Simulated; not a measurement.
For crystalline benzene C6H6 (Pbca), LDA (plane waves, PAW) gives:

```
Quantity                        Value
---------------------  --------------
volume per atom          8.52 Å³/atom
enthalpy of formation  -0.041 eV/atom
```

### Question
What does r²SCAN (plane waves, PAW) give for the same quantities?

### Answer

- equilibrium volume per atom: 10.12 Å³/atom (rises by 19 %)
- formation enthalpy: -0.029 eV/atom (moves by +0.012 eV/atom)

For comparison: equilibrium volume per atom 9.88 Å³/atom (measured, temperature not stated, not corrected to a static lattice, from a published cell, temperature and pressure not stated; as tabulated in Pia et al. (2024), arXiv:2402.13059).

Changes are worked out from the printed values.

Unless a cell is named, each level is at its own relaxed cell.

Caveats: the formation enthalpies are static-lattice energies at 0 K against graphite and H₂ gas, without zero-point or thermal terms. These terms are large enough here to change the sign: the measured formation enthalpy of benzene is positive. The cell comes from a level without a dispersion term, which matters for the spacing of layers, chains or molecules (LDA, r²SCAN). The program's density-functional and Hartree–Fock values are scalar-relativistic unless marked +SOC, with PAW data made under PBE.
